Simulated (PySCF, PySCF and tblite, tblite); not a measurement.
**C4H9NO: conformers and averaged spectra**

Aim: find the conformers of C4H9NO (`CCNC(C)=O`), weigh them, and average their properties.

Computed with tblite 0.8.0 (tight binding) and PySCF 2.14.0 (DFT, with response routines of our own); each step states its level. Atoms count from 0 throughout.

## 1. The starting structure

15 atoms, charge 0, multiplicity 1; geometry from: MMFF94s geometry.

Bonds of the start (Å): C0–C1 1.51, C0–H6 1.09, C0–H7 1.09, C0–H8 1.09, C1–H10 1.09, C1–H9 1.10, C1–N2 1.46, C3–C4 1.51, C3–O5 1.23, C4–H12 1.09, C4–H13 1.08, C4–H14 1.10, N2–C3 1.36, N2–H11 1.01.

## 2. GFN2-xTB relaxation, conformer 1

The job: settings as JSON, then the geometry in Å.

```
{"job": {"xc": "GFN2-xTB", "basis": "xTB", "kind": "relax"}, "charge": 0, "multiplicity": 1}
C     -2.269900     0.470300     0.339700
C     -1.219400    -0.236100    -0.480100
N      0.126400     0.142700    -0.053100
C      1.212100    -0.627000    -0.354700
C      2.514400    -0.047700     0.130600
O      1.149600    -1.698500    -0.956100
H     -2.180700     0.241100     1.402000
H     -3.271200     0.176600     0.015200
H     -2.188500     1.556100     0.231000
H     -1.328000    -1.326700    -0.362400
H     -1.316900     0.006300    -1.533900
H      0.253500     1.054200     0.362200
H      3.229500    -0.848600     0.312400
H      2.383800     0.510100     1.052000
H      2.901000     0.634800    -0.644300
```

Started as:

```sh
> OMP_NUM_THREADS=1 python ens_run.py task.json out
```

One launch serves the whole session.

The log of the run:

```text
step      E/eV     max force
  0    -548.32271    1.467
  1    -548.34347    1.460
  2    -548.35854    0.333
  3    -548.36327    0.225
  4    -548.36747    0.174
  5    -548.36863    0.112
  6    -548.36963    0.078
  7    -548.37004    0.050
  8    -548.37032    0.048
  9    -548.37059    0.074
 10    -548.37093    0.082
 11    -548.37129    0.058
 12    -548.37170    0.062
 13    -548.37213    0.058
 14    -548.37257    0.078
 15    -548.37298    0.070
 16    -548.37340    0.054
 17    -548.37384    0.056
 18    -548.37430    0.059
 19    -548.37476    0.062
 20    -548.37528    0.061
 21    -548.37609    0.082
 22    -548.37753    0.107
 23    -548.37978    0.108
 24    -548.38180    0.093
 25    -548.38342    0.114
 26    -548.38493    0.122
 27    -548.38680    0.113
 28    -548.38861    0.109
 29    -548.39152    0.214
 30    -548.39299    0.229
 31    -548.39666    0.311
 32    -548.39898    0.127
 33    -548.39946    0.412
 34    -548.40154    0.089
 35    -548.40227    0.082
 36    -548.40404    0.065
 37    -548.40458    0.066
 38    -548.40575    0.061
 39    -548.40642    0.065
 40    -548.40708    0.059
 41    -548.40748    0.075
 42    -548.40785    0.061
 43    -548.40818    0.052
 44    -548.40860    0.059
 45    -548.40902    0.057
 46    -548.40953    0.057
 47    -548.40995    0.054
 48    -548.41022    0.052
 49    -548.41042    0.047
 50    -548.41062    0.041
 51    -548.41084    0.057
 52    -548.41104    0.056
 53    -548.41119    0.043
 54    -548.41131    0.023
 55    -548.41131    0.023
 56    -548.41135    0.021
 57    -548.41141    0.023
 58    -548.41143    0.014
 59    -548.41148    0.027
 60    -548.41151    0.021
 61    -548.41153    0.011
 62    -548.41155    0.016
 63    -548.41158    0.027
 64    -548.41163    0.034
 65    -548.41167    0.025
 66    -548.41172    0.022
 67    -548.41177    0.023
 68    -548.41184    0.037
 69    -548.41191    0.038
 70    -548.41198    0.026
 71    -548.41203    0.019
 72    -548.41206    0.024
 73    -548.41210    0.028
 74    -548.41215    0.025
 75    -548.41219    0.023
 76    -548.41223    0.024
 77    -548.41227    0.021
 78    -548.41229    0.013
 79    -548.41230    0.009
 80    -548.41231    0.014
 81    -548.41233    0.017
 82    -548.41234    0.014
 83    -548.41236    0.009
 84    -548.41237    0.011
 85    -548.41238    0.014
 86    -548.41239    0.014
 87    -548.41241    0.009
 88    -548.41242    0.011
 89    -548.41244    0.017
 90    -548.41246    0.020
 91    -548.41248    0.014
 92    -548.41249    0.007
 93    -548.41250    0.009
 94    -548.41251    0.012
 95    -548.41252    0.014
 96    -548.41253    0.010
 97    -548.41256    0.015
 98    -548.41258    0.017
 99    -548.41261    0.019
100    -548.41264    0.017
101    -548.41267    0.018
102    -548.41270    0.021
103    -548.41273    0.017
104    -548.41277    0.018
105    -548.41281    0.016
106    -548.41286    0.027
107    -548.41291    0.032
108    -548.41298    0.026
109    -548.41305    0.026
110    -548.41312    0.019
111    -548.41316    0.014
112    -548.41317    0.019
113    -548.41319    0.012
114    -548.41321    0.009
115    -548.41324    0.014
116    -548.41325    0.013
117    -548.41327    0.007
118    -548.41328    0.007
119    -548.41330    0.007
120    -548.41331    0.007
121    -548.41332    0.006
122    -548.41332    0.006
123    -548.41333    0.006
124    -548.41333    0.006
125    -548.41334    0.007
126    -548.41334    0.005
127    -548.41335    0.003
```

Relaxing gained 0.091 eV and moved the atoms by 0.38 Å on average (rms).

## 3. Shieldings, conformer 1: KT3/pcSseg-1 in chloroform

The job: settings as JSON, then the geometry in Å.

```
{"job": {"xc": "KT3", "basis": "pcSseg-1", "solvent": "chloroform", "kind": "nmr", "pop": true}, "charge": 0, "multiplicity": 1}
C     -2.165062     0.352105     0.425462
C     -1.220887    -0.098296    -0.684339
N      0.150709     0.254626    -0.396169
C      1.114032    -0.664890    -0.149603
C      2.454422    -0.051297     0.205698
O      0.919830    -1.858353    -0.220297
H     -1.875863    -0.101185     1.370451
H     -3.182514     0.051043     0.192234
H     -2.141085     1.434953     0.535243
H     -1.241601    -1.185472    -0.784465
H     -1.518336     0.352720    -1.637618
H      0.359975     1.233095    -0.277353
H      3.185287    -0.843037     0.339336
H      2.370608     0.517253     1.129631
H      2.786071     0.614725    -0.587623
```

The log of the run:

```text
coarse grid: 12072 points
cycle   1  E = -291.9476556305  dE =  6.505e-01  |g| = 9.708e-01  |ddm| = 3.305e+00
cycle   2  E = -291.0410470947  dE =  9.066e-01  |g| = 2.198e+00  |ddm| = 3.628e+00
cycle   3  E = -292.0995787365  dE = -1.059e+00  |g| = 4.192e-01  |ddm| = 3.187e+00
cycle   4  E = -292.1379305874  dE = -3.835e-02  |g| = 1.354e-01  |ddm| = 4.254e-01
cycle   5  E = -292.1411157943  dE = -3.185e-03  |g| = 6.202e-02  |ddm| = 1.177e-01
cycle   6  E = -292.1419781906  dE = -8.624e-04  |g| = 1.093e-02  |ddm| = 5.061e-02
cycle   7  E = -292.1420047977  dE = -2.661e-05  |g| = 2.540e-03  |ddm| = 9.232e-03
cycle   8  E = -292.1420062028  dE = -1.405e-06  |g| = 8.204e-04  |ddm| = 3.305e-03
final grid: 115384 points
cycle   9  E = -292.1649944399  dE = -2.016e-04  |g| = 1.326e-02  |ddm| = 4.437e-02
cycle  10  E = -292.1648538400  dE =  1.406e-04  |g| = 3.009e-02  |ddm| = 3.480e-02
cycle  11  E = -292.1650216087  dE = -1.678e-04  |g| = 3.991e-03  |ddm| = 2.611e-02
cycle  12  E = -292.1650250738  dE = -3.465e-06  |g| = 7.790e-04  |ddm| = 3.362e-03
cycle  13  E = -292.1650251815  dE = -1.077e-07  |g| = 2.868e-04  |ddm| = 6.409e-04
cycle  14  E = -292.1650252015  dE = -2.002e-08  |g| = 4.365e-05  |ddm| = 2.868e-04
cycle  15  E = -292.1650252020  dE = -4.678e-10  |g| = 1.192e-05  |ddm| = 5.127e-05
converged SCF energy = -292.1650252020

GIAO shielding tensors (ppm)
atom      isotropic    diamagn.    paramagn.     s11        s22        s33       span
  0 C      165.664     247.560     -81.896    148.627    163.476    184.888     36.261
  1 C      147.359     246.493     -99.134    117.879    157.173    167.025     49.146
  2 N      124.756     330.563    -205.807     27.523    146.243    200.503    172.980
  3 C       28.024     248.223    -220.199    -49.651     38.909     94.815    144.467
  4 C      161.298     250.286     -88.988    134.089    156.494    193.312     59.223
  5 O      -26.717     404.770    -431.487   -295.774   -114.101    329.723    625.497
  6 H       30.760      31.448      -0.689     27.231     29.379     35.670      8.439
  7 H       30.605      28.267       2.338     26.500     27.818     37.496     10.996
  8 H       30.646      30.613       0.033     27.070     29.051     35.817      8.747
  9 H       27.457      31.910      -4.453     23.009     28.494     30.867      7.858
 10 H       28.888      30.049      -1.161     23.028     28.319     35.316     12.288
 11 H       26.704      37.338     -10.634     21.241     28.702     30.168      8.928
 12 H       30.257      28.026       2.231     26.660     28.612     35.501      8.841
 13 H       29.618      30.396      -0.778     25.928     29.152     33.775      7.848
 14 H       29.629      29.252       0.377     25.879     29.028     33.980      8.101
```

Run time: 13 s. Hardware: 1 thread of Intel Xeon 6975P-C, shared host; peak memory 0.81 GiB.

This run: HOMO -5.87 eV, LUMO -0.09 eV; dipole 4.47 D.

## 4. Single-point energy, conformer 1: PBE0/def2-TZVP in chloroform

Changed since step 3:

```diff
@@ -1,2 +1,2 @@
-{"job": {"xc": "KT3", "basis": "pcSseg-1", "solvent": "chloroform", "kind": "nmr", "pop": true}, "charge": 0, "multiplicity": 1}
+{"job": {"xc": "PBE0", "basis": "def2-TZVP", "solvent": "chloroform", "kind": "sp"}, "charge": 0, "multiplicity": 1}
 C     -2.165062     0.352105     0.425462
```

The log of the run:

```text
coarse grid: 12072 points
cycle   1  E = -287.4996843261  dE =  7.435e-01  |g| = 8.404e-01  |ddm| = 2.710e+00
cycle   2  E = -287.1651231966  dE =  3.346e-01  |g| = 1.570e+00  |ddm| = 3.498e+00
cycle   3  E = -287.6297789721  dE = -4.647e-01  |g| = 1.924e-01  |ddm| = 2.912e+00
cycle   4  E = -287.6372378549  dE = -7.459e-03  |g| = 6.062e-02  |ddm| = 1.496e-01
cycle   5  E = -287.6379161476  dE = -6.783e-04  |g| = 1.988e-02  |ddm| = 4.315e-02
cycle   6  E = -287.6379991326  dE = -8.299e-05  |g| = 3.736e-03  |ddm| = 1.293e-02
cycle   7  E = -287.6380018358  dE = -2.703e-06  |g| = 8.004e-04  |ddm| = 3.311e-03
final grid: 115384 points
cycle   8  E = -287.6249731970  dE = -5.962e-05  |g| = 1.147e-02  |ddm| = 5.977e-02
cycle   9  E = -287.6249257590  dE =  4.744e-05  |g| = 1.956e-02  |ddm| = 2.033e-02
cycle  10  E = -287.6249985718  dE = -7.281e-05  |g| = 2.443e-03  |ddm| = 1.561e-02
cycle  11  E = -287.6249997549  dE = -1.183e-06  |g| = 2.079e-04  |ddm| = 2.184e-03
cycle  12  E = -287.6249997640  dE = -9.082e-09  |g| = 8.937e-05  |ddm| = 2.151e-04
cycle  13  E = -287.6249997657  dE = -1.700e-09  |g| = 2.009e-05  |ddm| = 1.139e-04
cycle  14  E = -287.6249997657  dE = -8.674e-11  |g| = 4.577e-06  |ddm| = 1.720e-05
converged SCF energy = -287.6249997657
```

Wall time 13 s (1 thread of Intel Xeon 6975P-C, shared host); peak memory 0.83 GiB.

This run: HOMO -7.26 eV, LUMO 0.89 eV; dipole 4.76 D.

## 5. Boltzmann average: properties at KT3/pcSseg-1 in chloroform

The job: settings as JSON, then the geometry in Å.

```
{"job": {"study": "conf", "smiles": "CCNC(C)=O", "search": {"seed": 3802, "n_embed": 90, "ff_keep": 18, "window": 3.0, "nmax": 10, "temps": [250, 273.15, 298.15, 323.15, 373.15], "t_ref": 298.15, "order": 0.0005}, "level": {"nmr": {"xc": "KT3", "basis": "pcSseg-1", "solvent": "chloroform"}, "sp": {"xc": "PBE0", "basis": "def2-TZVP", "solvent": "chloroform"}}, "kind": "conf"}, "charge": 0, "multiplicity": 1}
C     -2.165062     0.352105     0.425462
C     -1.220887    -0.098296    -0.684339
N      0.150709     0.254626    -0.396169
C      1.114032    -0.664890    -0.149603
C      2.454422    -0.051297     0.205698
O      0.919830    -1.858353    -0.220297
H     -1.875863    -0.101185     1.370451
H     -3.182514     0.051043     0.192234
H     -2.141085     1.434953     0.535243
H     -1.241601    -1.185472    -0.784465
H     -1.518336     0.352720    -1.637618
H      0.359975     1.233095    -0.277353
H      3.185287    -0.843037     0.339336
H      2.370608     0.517253     1.129631
H      2.786071     0.614725    -0.587623
```

The log of the run:

```text
conformer  sym    E(xTB)   E(DFT)   G(298.15 K)  weight  dipole/D
    1     C1      0.000    0.000    0.000   1.0000    4.758

mean shielding (ppm) by class
class atoms           250 K   273.15 K   298.15 K   323.15 K   373.15 K
  0 C  0            165.664    165.664    165.664    165.664    165.664
  1 C  1            147.359    147.359    147.359    147.359    147.359
  2 N  2            124.756    124.756    124.756    124.756    124.756
  3 C  3             28.024     28.024     28.024     28.024     28.024
  4 C  4            161.298    161.298    161.298    161.298    161.298
  5 O  5            -26.717    -26.717    -26.717    -26.717    -26.717
  6 H  6,7,8          30.67      30.67      30.67      30.67      30.67
  7 H  9,10          28.172     28.172     28.172     28.172     28.172
  8 H  11            26.704     26.704     26.704     26.704     26.704
  9 H  12,13,14      29.835     29.835     29.835     29.835     29.835
```

The search (ETKDG and KDG, MMFF94s, GFN2-xTB) embedded 90 structures, kept 2 distinct ones after the force field and 1 after xTB; 1 was carried on (window 3.0 kcal/mol at the search's own energies). Energies: PBE0/def2-TZVP in chloroform with D3(BJ).

The conformers at 298 K:

| no. | group | mirror pair | ΔE xTB | ΔE DFT | ΔG | weight (%) | μ (D) | C0–C1–N2–C3 (°) | C1–N2–C3–O5 (°) | A, B, C (GHz) |
| --- | --- | --- | --- | --- | --- | --- | --- | --- | --- | --- |
| 1 | C1 | yes | 0.00 | 0.00 | 0.00 | 100.0 | 4.76 | 113 | 4 | 7.51, 2.07, 1.82 |

Energies in kcal/mol. ΔG holds xTB vibrations and rotation, symmetry numbers and mirror pairs.

Shifts against references run at the same level (¹H TMS 31.75, ¹³C TMS 185.3 ppm of shielding), by class of atoms, at 298 K:

| atoms | environment | average | measured |
| --- | --- | --- | --- |
| C3 | amide carbonyl carbon | 157.3 | – |
| C1 | sp3 CH2 bonded to N | 37.9 | 34.4 |
| C4 | methyl carbon α to a carbonyl | 24.0 | – |
| C0 | methyl carbon | 19.6 | 14.6 |
| H11 | hydrogen on an amide-type nitrogen | 5.04 | – |
| H9, H10 | hydrogen on an sp3 CH2 bonded to N | 3.57 | 3.26 |
| H12, H13, H14 | hydrogen on a methyl carbon α to a carbonyl | 1.91 | – |
| H6, H7, H8 | hydrogen on a methyl carbon | 1.07 | 1.14 |
| N2 | amide-type nitrogen | 124.8 (σ) | – |
| O5 | amide-type carbonyl oxygen | -26.7 (σ) | – |

Measured: solution, not stated per compound (mostly CDCl3 or CCl4); Pretsch, Buehlmann, Badertscher, Structure Determination of Organic Compounds, 4th ed. (2009).

Effective distances for nuclear Overhauser effects, ⟨r⁻⁶⟩^(−1/6) over all pairs of two classes (Å): H6···H9 2.61; H9···H11 2.65; H11···H12 2.69; H6···H11 2.96.

(Part 1 of 2 ends here.)
